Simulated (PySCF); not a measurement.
# NF3 (nitrogen trifluoride): wB97M-V/aug-cc-pVDZ (nlc grid 1)

What is the vertical ionisation energy of NF3 (nitrogen trifluoride) at wB97M-V/aug-cc-pVDZ (nlc grid 1)? The job is set up through a Python script.

Program for the calculation: PySCF 2.14.0.

### Step 1. The system as given

NF3 has 4 atoms, charge 0, and is taken as a singlet. As SMILES, `FN(F)F`. Geometry: relaxed at PBE0-D4/def2-TZVP.

Bond lengths: F1–N2 1.360 Å, N2–F3 1.360 Å, N2–F4 1.360 Å. Angles: F1–N2–F3 102.1°, F1–N2–F4 102.1°, F3–N2–F4 102.1°.

### Step 2. The energy at wB97M-V/aug-cc-pVDZ (nlc grid 1)

File calc.py:

```python
from pyscf import gto, dft

mol = gto.Mole()
mol.atom = '''
F      1.160311     0.000643     2.016205
N      0.667867    -0.140123    -0.503140
F     -1.202395    -1.901990    -0.590048
F     -0.625783     2.041490    -0.923018
'''
mol.basis = 'aug-cc-pvdz'
mol.charge = 0
mol.unit = 'bohr'
mol.verbose = 4
mol.max_memory = 1860
mol.build()

myscf = dft.RKS(mol, xc='wb97m-v')
myscf.nlcgrids.level = 1
myscf.conv_tol = 1e-10
myscf.grids.level = 4
myscf.kernel()
if not myscf.converged:
    myscf = myscf.newton().run(myscf.mo_coeff, myscf.mo_occ)

e_tot = myscf.e_tot
print('E(%s) = %.9f' % ('WB97M-V', e_tot))
```

The run is started by

```
$ OMP_NUM_THREADS=1 python calc.py
```

What it wrote:

```text
PySCF version 2.14.0

[INPUT] num. atoms = 4
[INPUT] num. electrons = 34
[INPUT] charge = 0
[INPUT] spin (= nelec alpha-beta = 2S) = 0
[INPUT] symmetry False subgroup None
[INPUT] Mole.unit = bohr
[INPUT] Symbol           X                Y                Z      unit          X                Y                Z       unit  Magmom
[INPUT]  1 F      0.614010138780   0.000340260947   1.066929738543 AA    1.160311000000   0.000643000000   2.016205000000 Bohr   0.0
[INPUT]  2 N      0.353419996326  -0.074149898326  -0.266250221902 AA    0.667867000000  -0.140123000000  -0.503140000000 Bohr   0.0
[INPUT]  3 F     -0.636280032524  -1.006489763398  -0.312239954949 AA   -1.202395000000  -1.901990000000  -0.590048000000 Bohr   0.0
[INPUT]  4 F     -0.331150102581   1.080309984321  -0.488440090869 AA   -0.625783000000   2.041490000000  -0.923018000000 Bohr   0.0

nuclear repulsion = 134.276067146749
number of shells = 32
number of NR pGTOs = 140
number of NR cGTOs = 92
basis = aug-cc-pvdz
ecp = {}

******** <class 'pyscf.dft.rks.RKS'> ********
method = RKS
initial guess = minao
damping factor = 0
level_shift factor = 0
DIIS = <class 'pyscf.scf.diis.CDIIS'>
diis_start_cycle = 1
diis_space = 8
diis_damp = 0
SCF conv_tol = 1e-10
SCF conv_tol_grad = None
SCF max_cycles = 50
direct_scf = True
direct_scf_tol = 1e-13
XC library pyscf.dft.libxc version 7.0.0
    S. Lehtola, C. Steigemann, M. J.T. Oliveira, and M. A.L. Marques.,  SoftwareX 7, 1–5 (2018)
XC functionals = wb97m-v
radial grids:
    Treutler-Ahlrichs [JCP 102, 346 (1995); DOI:10.1063/1.469408] (M4) radial grids

becke partition: Becke, JCP 88, 2547 (1988); DOI:10.1063/1.454033
pruning grids: <function nwchem_prune>
grids dens level: 4
symmetrized grids: False
atomic radii adjust function: <function treutler_atomic_radii_adjust>
** Following is NLC and NLC Grids **
NLC functional = wb97m-v
radial grids:
    Treutler-Ahlrichs [JCP 102, 346 (1995); DOI:10.1063/1.469408] (M4) radial grids

becke partition: Becke, JCP 88, 2547 (1988); DOI:10.1063/1.454033
pruning grids: <function nwchem_prune>
grids dens level: 1
symmetrized grids: False
atomic radii adjust function: <function treutler_atomic_radii_adjust>
small_rho_cutoff = 0
Set gradient conv threshold to 1e-05
Initial guess from minao.
tot grids = 114384
tot grids = 21024
init E= -354.439107743058
  HOMO = -0.302436947246894  LUMO = 0.0697915611517558  gap/eV = 10.12885
cycle= 1 E= -353.824018236081  delta_E= 0.615  |g|=  1.1  |ddm|= 2.04
  HOMO = -0.522691049308312  LUMO = -0.0600368308288983  gap/eV = 12.58946
cycle= 2 E= -353.664922067321  delta_E= 0.159  |g|= 1.58  |ddm|=  1.4
  HOMO = -0.487170576356783  LUMO = 0.0613297144864291  gap/eV = 14.92545
cycle= 3 E= -354.060075715955  delta_E= -0.395  |g|= 0.0742  |ddm|= 0.781
  HOMO = -0.468213411198989  LUMO = 0.0705032148248259  gap/eV = 14.65923
cycle= 4 E= -354.061030670294  delta_E= -0.000955  |g|= 0.0289  |ddm|= 0.07
  HOMO = -0.472562435309825  LUMO = 0.069905206951943  gap/eV = 14.76130
cycle= 5 E= -354.061205787173  delta_E= -0.000175  |g|= 0.00527  |ddm|= 0.0273
  HOMO = -0.471677177191661  LUMO = 0.0699320302870765  gap/eV = 14.73794
cycle= 6 E= -354.061227729364  delta_E= -2.19e-05  |g|= 0.00152  |ddm|= 0.0151
  HOMO = -0.471919610455407  LUMO = 0.0698940601132909  gap/eV = 14.74350
cycle= 7 E= -354.061230240992  delta_E= -2.51e-06  |g|= 0.000283  |ddm|= 0.00658
  HOMO = -0.471883619535548  LUMO = 0.0698916751090879  gap/eV = 14.74246
cycle= 8 E= -354.061230320227  delta_E= -7.92e-08  |g|= 6.14e-05  |ddm|= 0.00115
  HOMO = -0.471881384203329  LUMO = 0.0698919811332113  gap/eV = 14.74240
cycle= 9 E= -354.061230322456  delta_E= -2.23e-09  |g|= 2.74e-05  |ddm|= 0.000158
  HOMO = -0.471881878597703  LUMO = 0.0698913488727841  gap/eV = 14.74240
cycle= 10 E= -354.061230322691  delta_E= -2.35e-10  |g|= 1.81e-05  |ddm|= 4.27e-05
  HOMO = -0.471881974831444  LUMO = 0.0698911007669683  gap/eV = 14.74240
cycle= 11 E= -354.061230322772  delta_E= -8.06e-11  |g|= 3.67e-06  |ddm|= 1.85e-05
  HOMO = -0.471881559486135  LUMO = 0.0698912131065121  gap/eV = 14.74239
Extra cycle  E= -354.061230322774  delta_E= -2.16e-12  |g|= 3.31e-06  |ddm|= 5.78e-06
converged SCF energy = -354.061230322774
E(WB97M-V) = -354.061230323
```

Run time: 46 s. Hardware: 1 thread of Arm Neoverse V1, shared host; peak memory 0.49 GiB.

### Step 3. The doublet cation at the same level

File input.py:

```python
from pyscf import gto, dft

mol = gto.M(
    atom='F 0.614010 0.000340 1.066930; N 0.353420 -0.074150 -0.266250; F -0.636280 -1.006490 -0.312240; F -0.331150 1.080310 -0.488440',
    charge=1,
    max_memory=1860,
    verbose=4,
    spin=1,
    basis='aug-cc-pvdz',
)

mf = dft.UKS(mol, xc='wb97m-v')
mf.nlcgrids.level = 1
mf.grids.level = 4
mf.conv_tol = 1e-10
mf.kernel()
if not mf.converged:
    mf = mf.newton().run(mf.mo_coeff, mf.mo_occ)

etot = mf.e_tot
print('E(%s) = %.9f' % ('WB97M-V', etot))
```

The run is started by

```
$ OMP_NUM_THREADS=1 python input.py
```

What it wrote:

```text
PySCF version 2.14.0

[INPUT] num. atoms = 4
[INPUT] num. electrons = 33
[INPUT] charge = 1
[INPUT] spin (= nelec alpha-beta = 2S) = 1
[INPUT] symmetry False subgroup None
[INPUT] Mole.unit = angstrom
[INPUT] Symbol           X                Y                Z      unit          X                Y                Z       unit  Magmom
[INPUT]  1 F      0.614010000000   0.000340000000   1.066930000000 AA    1.160310737744   0.000642506882   2.016205494082 Bohr   0.0
[INPUT]  2 N      0.353420000000  -0.074150000000  -0.266250000000 AA    0.667867006944  -0.140123192136  -0.503139580665 Bohr   0.0
[INPUT]  3 F     -0.636280000000  -1.006490000000  -0.312240000000 AA   -1.202394938538  -1.901990447113  -0.590048085134 Bohr   0.0
[INPUT]  4 F     -0.331150000000   1.080310000000  -0.488440000000 AA   -0.625782806150   2.041490029629  -0.923017828283 Bohr   0.0

nuclear repulsion = 134.276059643879
number of shells = 32
number of NR pGTOs = 140
number of NR cGTOs = 92
basis = aug-cc-pvdz
ecp = {}

******** <class 'pyscf.dft.uks.UKS'> ********
method = UKS
initial guess = minao
damping factor = 0
level_shift factor = 0
DIIS = <class 'pyscf.scf.diis.CDIIS'>
diis_start_cycle = 1
diis_space = 8
diis_damp = 0
SCF conv_tol = 1e-10
SCF conv_tol_grad = None
SCF max_cycles = 50
direct_scf = True
direct_scf_tol = 1e-13
number electrons alpha = 17  beta = 16
XC library pyscf.dft.libxc version 7.0.0
    S. Lehtola, C. Steigemann, M. J.T. Oliveira, and M. A.L. Marques.,  SoftwareX 7, 1–5 (2018)
XC functionals = wb97m-v
radial grids:
    Treutler-Ahlrichs [JCP 102, 346 (1995); DOI:10.1063/1.469408] (M4) radial grids

becke partition: Becke, JCP 88, 2547 (1988); DOI:10.1063/1.454033
pruning grids: <function nwchem_prune>
grids dens level: 4
symmetrized grids: False
atomic radii adjust function: <function treutler_atomic_radii_adjust>
** Following is NLC and NLC Grids **
NLC functional = wb97m-v
radial grids:
    Treutler-Ahlrichs [JCP 102, 346 (1995); DOI:10.1063/1.469408] (M4) radial grids

becke partition: Becke, JCP 88, 2547 (1988); DOI:10.1063/1.454033
pruning grids: <function nwchem_prune>
grids dens level: 1
symmetrized grids: False
atomic radii adjust function: <function treutler_atomic_radii_adjust>
small_rho_cutoff = 0
Set gradient conv threshold to 1e-05
tot grids = 114384
tot grids = 21024
init E= -354.43910744352
[... the frontier-level lines of each cycle are left out ...]


cycle= 1 E= -353.109024282732  delta_E= 1.33  |g|=    1  |ddm|= 1.43
cycle= 2 E= -352.56745657506  delta_E= 0.542  |g|= 1.75  |ddm|= 1.44
cycle= 3 E= -353.558950790328  delta_E= -0.991  |g|= 0.115  |ddm|= 0.854
cycle= 4 E= -353.562889433742  delta_E= -0.00394  |g|= 0.0434  |ddm|= 0.0885
cycle= 5 E= -353.563606009223  delta_E= -0.000717  |g|= 0.00571  |ddm|= 0.0301
cycle= 6 E= -353.563662410586  delta_E= -5.64e-05  |g|= 0.00175  |ddm|= 0.0153
cycle= 7 E= -353.563667933746  delta_E= -5.52e-06  |g|= 0.000577  |ddm|= 0.0047
cycle= 8 E= -353.563668555076  delta_E= -6.21e-07  |g|= 0.000197  |ddm|= 0.00152
cycle= 9 E= -353.563668605144  delta_E= -5.01e-08  |g|= 0.000152  |ddm|= 0.000404
cycle= 10 E= -353.563668618781  delta_E= -1.36e-08  |g|= 4.1e-05  |ddm|= 0.000166
cycle= 11 E= -353.563668621  delta_E= -2.22e-09  |g|= 1.17e-05  |ddm|= 8.71e-05
cycle= 12 E= -353.563668621231  delta_E= -2.32e-10  |g|= 3.22e-06  |ddm|= 2.81e-05
cycle= 13 E= -353.563668621262  delta_E= -3.02e-11  |g|= 1.79e-06  |ddm|= 8.84e-06
Extra cycle  E= -353.563668621261  delta_E= 3.98e-13  |g|= 1.98e-06  |ddm|= 2.39e-06
converged SCF energy = -353.563668621261  <S^2> = 0.75711064  2S+1 = 2.007098
E(WB97M-V) = -353.563668621
```

Wall time 72 s (1 thread of Arm Neoverse V1, shared host); peak memory 0.49 GiB.

### Step 4. What came out

Level: wB97M-V/aug-cc-pVDZ (nlc grid 1).

| quantity | value |
| --- | --- |
| singlet NF3: total energy | -354.06123 Eh |
| singlet NF3: dipole moment | 0.21 D |
| singlet NF3: HOMO energy | -12.84 eV |
| singlet NF3: LUMO energy | 1.90 eV |
| singlet NF3: HOMO–LUMO gap | 14.74 eV |
| doublet cation: total energy | -353.56367 Eh |
| doublet cation: HOMO energy (highest over α and β) | -23.47 eV |
| doublet cation: LUMO energy (lowest over α and β) | -14.23 eV |
| doublet cation: ⟨S²⟩ | 0.757 |
| vertical ionisation energy (to the doublet cation) | 13.539 eV |

In words: Removing an electron at fixed nuclei costs 13.54 eV (1306 kJ/mol). The negative HOMO energy of the first species, 12.84 eV, lies 0.70 eV below that difference. Mulliken charges (doublet cation) run from -0.10 on F1 to +1.31 on N2; in a basis this large or diffuse they mean little.
